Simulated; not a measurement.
# B₂HF+ (quartet): correlated methods under varied settings, part 2 of 2

Gaussian basis; the settings change from run to run. The steps go on from the part before.

## Step 7: HF/cc-pVDZ

in.yaml reads:

```yaml
crystal:
  periodic: [false, false, false]
  atoms:
    - {symbol: B, position_ang: [0.000000, -0.285996, 1.615495]}
    - {symbol: B, position_ang: [0.000000, 0.444539, 0.154784]}
    - {symbol: F, position_ang: [0.000000, -0.177695, -1.018097]}
    - {symbol: H, position_ang: [0.000000, 1.648828, 0.202133]}
basis:
  gaussian: {orbitals: cc-pVDZ, point_charges: [{charge: 1.00, position_ang: [3.194, -0.419, -0.972]}]}
total_charge: 1
magnetization: {spin_polarized: false, initial_magnetization: 3}
hamiltonian: {xc: hf}
output: {orbitals: {seedname: orbitals}}
```

Launch:

```console
$ dft run in.yaml --threads 1 --pin off --events-out ev --progress --plain --max-ram 2393MiB
```

The program printed (excerpt; [...] marks lines left out):

```text
Functional definition: HF
  name "HF"
  cite "Fock, Z. Phys. 61, 126 (1930) doi:10.1007/BF01340294"
  parent pbe
[...]
435 factors; integrals over basis functions are off by at most 1.0e-3 eV
[...]
mean field -4047.52207324 eV, -148.7436926824 hartree, gradient 1.4e-5 eV, S^2 3.750000; 0 other end points of the search recorded, 0 dependent functions left out
reference -4047.52207324 eV, -148.7436926824 hartree; 11, 8 occupied and 36, 39 virtual orbitals, 435 factors
Total energy: -4047.52207324 eV, -148.7436926824 hartree
```

Wall time 6 s (1 thread of Intel Xeon at 2.50GHz, shared host).

## Step 8: MP2 on ROHF/cc-pVDZ

in.yaml: that of step 7 with these lines changed.

```diff
@@ -8,6 +8,6 @@
 basis:
-  gaussian: {orbitals: cc-pVDZ, point_charges: [{charge: 1.00, position_ang: [3.194, -0.419, -0.972]}]}
+  gaussian: {orbitals: cc-pVDZ}
 total_charge: 1
 magnetization: {spin_polarized: false, initial_magnetization: 3}
-hamiltonian: {xc: hf}
-output: {orbitals: {seedname: orbitals}}
+correlation: {method: mp2, electrons: outside_noble_gas}
+output: {forces: true}
```

Launched as before.

The program printed (excerpt; [...] marks lines left out):

```text
Functional definition: HF
  name "HF"
  cite "Fock, Z. Phys. 61, 126 (1930) doi:10.1007/BF01340294"
  parent pbe
[...]
435 factors; integrals over basis functions are off by at most 1.0e-3 eV
[...]
mean field -4051.13293364 eV, -148.8763893546 hartree, gradient 3.4e-6 eV, S^2 3.750000; 12 other end points of the search recorded, 0 dependent functions left out
[...]
3 core orbitals not correlated: weight in the atoms' cores, before any rotation towards them, 1.000 or more for the frozen orbitals, at most 0.000 for the correlated occupied ones
reference -4051.13293364 eV, -148.8763893546 hartree; 8, 5 occupied and 36, 39 virtual orbitals, 435 factors
second order -7.85532951 eV of doubles, -0.11873450 eV of singles
[...]
Total energy: -4059.10699764 eV, -149.1694308017 hartree
Atom 0 at     0.000000    -0.285996     1.615495 Å, force    -0.000000     0.531037     0.445195 eV/Å
Atom 1 at     0.000000     0.444539     0.154784 Å, force     0.000000    -4.529402    -2.597710 eV/Å
Atom 2 at     0.000000    -0.177695    -1.018097 Å, force    -0.000000     1.392025     1.642794 eV/Å
Atom 3 at     0.000000     1.648828     0.202133 Å, force    -0.000000     2.606340     0.509721 eV/Å
Dipole moment:     0.000000     0.420994     0.653928 e Å
```

Run time: 15 s. Hardware: 1 thread of Intel Xeon at 2.50GHz, shared host.

## Step 9: CCSDT(Q)/B on UHF/STO-3G

in.yaml: that of step 8 with these lines changed.

```diff
@@ -8,6 +8,6 @@
 basis:
-  gaussian: {orbitals: cc-pVDZ}
+  gaussian: {orbitals: STO-3G}
 total_charge: 1
-magnetization: {spin_polarized: false, initial_magnetization: 3}
-correlation: {method: mp2, electrons: outside_noble_gas}
-output: {forces: true}
+magnetization: {spin_polarized: true, initial_magnetization: 3}
+correlation: {method: ccsdt_q_b, electrons: outside_noble_gas}
+scf: {lower_state_search: full}
```

Same command.

The program printed:

```text
Functional definition: HF
  name "HF"
  cite "Fock, Z. Phys. 61, 126 (1930) doi:10.1007/BF01340294"
  parent pbe
  exchange = exact_x
  correlation = 0
272 factors; integrals over basis functions are off by at most 5.6e-8 eV
mean field evaluation 1: about -3992.0108 eV, gradient 2.1e1 eV
mean field evaluation 2: about -3992.0690 eV, gradient 2.1e1 eV
mean field evaluation 4: about -3997.1017 eV, gradient 3.8e0 eV
mean field evaluation 8: about -3997.8292 eV, gradient 7.2e-1 eV
mean field evaluation 16: about -3997.8707 eV, gradient 1.5e-6 eV
mean field evaluation 32: about -3997.7184 eV, gradient 1.6e0 eV
mean field evaluation 64: about -3994.7017 eV, gradient 1.8e0 eV
mean field evaluation 96: about -3996.5484 eV, gradient 8.0e-1 eV
mean field evaluation 128: about -3996.3484 eV, gradient 1.6e-1 eV
mean field evaluation 160: about -3996.7678 eV, gradient 9.6e-2 eV
mean field evaluation 192: about -3996.2696 eV, gradient 1.6e0 eV
mean field evaluation 224: about -3996.3525 eV, gradient 3.3e0 eV
mean field evaluation 256: about -3995.3059 eV, gradient 5.7e0 eV
mean field evaluation 288: about -3991.2074 eV, gradient 5.9e0 eV
mean field evaluation 320: about -3989.9604 eV, gradient 1.3e1 eV
mean field evaluation 352: about -3996.3003 eV, gradient 2.9e0 eV
mean field evaluation 384: about -3993.3558 eV, gradient 1.1e1 eV
mean field evaluation 416: about -3997.8707 eV, gradient 4.5e-2 eV
mean field evaluation 448: about -3997.7510 eV, gradient 2.0e0 eV
mean field -3997.87074380 eV, -146.9190399804 hartree, gradient 1.6e-6 eV, S^2 3.758752; 12 other end points of the search recorded, 0 dependent functions left out
determinant -3997.87074380 eV, -146.9190399804 hartree, with singles and doubles -4000.65106833 eV, -147.0212150226 hartree
determinant -3996.76727983 eV, -146.8784884276 hartree, with singles and doubles -3999.42334108 eV, -146.9760968783 hartree
determinant -3996.38839116 eV, -146.8645645257 hartree, with singles and doubles -3998.44020061 eV, -146.9399671322 hartree
determinant -3994.79992386 eV, -146.8061894291 hartree, with singles and doubles -3996.37678241 eV, -146.8641379122 hartree
determinant -3994.73952658 eV, -146.8039698702 hartree, with singles and doubles -3997.65895558 eV, -146.9112569068 hartree
3 core orbitals not correlated: weight in the atoms' cores, before any rotation towards them, 1.000 or more for the frozen orbitals, at most 0.000 for the correlated occupied ones
reference -3997.87074380 eV, -146.9190399804 hartree; 8, 5 occupied and 5, 8 virtual orbitals, 272 factors
second order -1.77141813 eV of doubles, -0.00000000 eV of singles
cycle   1  -2.21352112 eV  change   -4.4e-1 eV  update   8.2e-2
cycle   2  -2.56216694 eV  change   -3.5e-1 eV  update   5.6e-2
cycle   3  -2.81145360 eV  change   -2.5e-1 eV  update   3.9e-2
cycle   4  -2.89833356 eV  change   -8.7e-2 eV  update   2.1e-2
cycle   5  -2.91809496 eV  change   -2.0e-2 eV  update   9.4e-3
cycle   6  -2.92953024 eV  change   -1.1e-2 eV  update   5.3e-3
cycle   7  -2.93085347 eV  change   -1.3e-3 eV  update   2.7e-3
cycle   8  -2.93231096 eV  change   -1.5e-3 eV  update   1.4e-3
cycle   9  -2.93360097 eV  change   -1.3e-3 eV  update   6.3e-4
cycle  10  -2.93332614 eV  change    2.7e-4 eV  update   3.6e-4
cycle  11  -2.93326235 eV  change    6.4e-5 eV  update   2.3e-4
cycle  12  -2.93318119 eV  change    8.1e-5 eV  update   1.3e-4
cycle  13  -2.93323116 eV  change   -5.0e-5 eV  update   7.6e-5
cycle  14  -2.93334236 eV  change   -1.1e-4 eV  update   4.5e-5
cycle  15  -2.93338384 eV  change   -4.1e-5 eV  update   2.2e-5
cycle  16  -2.93339651 eV  change   -1.3e-5 eV  update   1.1e-5
cycle  17  -2.93339199 eV  change    4.5e-6 eV  update   7.6e-6
cycle  18  -2.93338453 eV  change    7.5e-6 eV  update   4.9e-6
cycle  19  -2.93338027 eV  change    4.3e-6 eV  update   2.7e-6
cycle  20  -2.93338134 eV  change   -1.1e-6 eV  update   1.6e-6
cycle  21  -2.93338260 eV  change   -1.3e-6 eV  update   9.3e-7
cycle  22  -2.93338316 eV  change   -5.6e-7 eV  update   6.1e-7
perturbative correction 0.00012844 eV, 0.0000047201 hartree
Total energy: -4000.80399852 eV, -147.0268351031 hartree
```

Wall time 15 s (1 thread of Intel Xeon at 2.50GHz, shared host).

From the report: ⟨S²⟩ of the determinant 3.759 (pure quartet: 3.75); correlation -2.9333 eV; T1 0.051; largest double amplitude 0.11.

## Step 10: CCSDT(Q)/B/STO-3G

in.yaml: that of step 9 with these lines changed.

```diff
@@ -10,4 +10,4 @@
 total_charge: 1
-magnetization: {spin_polarized: true, initial_magnetization: 3}
-correlation: {method: ccsdt_q_b, electrons: outside_noble_gas}
-scf: {lower_state_search: full}
+magnetization: {spin_polarized: false, initial_magnetization: 3}
+hamiltonian: {xc: {name: PBE}}
+correlation: {method: ccsdt_q_b, electrons: valence}
```

Launched as before.

The program printed (excerpt; [...] marks lines left out):

```text
Functional definition: PBE
  name "PBE"
  cite "Perdew, Burke & Ernzerhof, Phys. Rev. Lett. 77, 3865 (1996) doi:10.1103/PhysRevLett.77.3865"
  parent pbe
[...]
272 factors; integrals over basis functions are off by at most 5.6e-8 eV
[...]
mean field -4011.06589218 eV, -147.4039527395 hartree, gradient 1.6e-6 eV, S^2 3.750000; 3 other end points of the search recorded, 0 dependent functions left out
[...]
3 core orbitals not correlated: weight in the atoms' cores, before any rotation towards them, 1.000 or more for the frozen orbitals, at most 0.000 for the correlated occupied ones
reference -3996.95803625 eV, -146.8854985968 hartree; 8, 5 occupied and 5, 8 virtual orbitals, 272 factors
second order -2.81419875 eV of doubles, -0.43508846 eV of singles
cycle   1  -3.10987593 eV  change   -3.7e-1 eV  update   9.7e-2
[...]
cycle  22  -3.80106298 eV  change    8.4e-7 eV  update   3.5e-7
perturbative correction -0.00277108 eV, -0.0001018352 hartree
WARN: these amplitudes may be one of several solutions (largest doubles amplitude 0.10, level shift 4.41 eV)
Total energy: -4000.76187031 eV, -147.0252869203 hartree
```

It took 19 s on 1 thread of Intel Xeon at 2.50GHz, shared host.

From the report: correlation -3.8038 eV; T1 0.027; largest double amplitude 0.10. The orbitals are Kohn-Sham ones, so correlation energy and T1 don't compare with those on Hartree-Fock orbitals. The report flags that the cluster equations may have other roots.

## Step 11: All runs side by side

Where basis and cores are those of an earlier UCCSDT(Q)/cc-pVDZ run (-4059.9811 eV), and the state is the same kind, the miss against it is given. † marks a result that the program doubts.

```
                                     level         correlated  functions  energy (eV)  from UCCSDT(Q) (meV)   time
                    MRCISD+Q(9,6)/STO-3G †  outside noble gas         16   -4000.5871                          3 s
CASSCF(3,4)/6-31G (mean of several states)                            29   -4049.2385                        2.5 s
  CASCI(5,5)/6-31G (beside a point charge)                            29   -4046.4425                        2.6 s
           MRCISD+Q(relaxed)(5,4)/STO-3G †  outside noble gas         16   -4000.7634                        4.5 s
                      BCCD on ROHF/cc-pVDZ            valence         47   -4059.6249                 356.2   24 s
        HF/cc-pVDZ (beside a point charge)                            47   -4047.5221                          6 s
                       MP2 on ROHF/cc-pVDZ  outside noble gas         47   -4059.1070                 874.1   15 s
                  CCSDT(Q)/B on UHF/STO-3G  outside noble gas         16   -4000.8040                         15 s
     CCSDT(Q)/B/STO-3G (on PBE orbitals) †            valence         16   -4000.7619                         19 s
```

## Step 12: Summary of results

This closing draws on all 2 parts.

| quantity | value |
| --- | --- |
| runs | 9 |
| quickest | CASSCF(3,4)/6-31G (mean of several states), 2.5 s |
| slowest | BCCD on ROHF/cc-pVDZ, 24 s |

In words: Total energies in different bases, with other cores or another treatment of relativity can't be set against each other. BCCD on ROHF/cc-pVDZ took 9 times as long as CASSCF(3,4)/6-31G (mean of several states); the jobs differ in more than the method. Among the correlated runs with a miss given, it spans +356 to +874 meV.
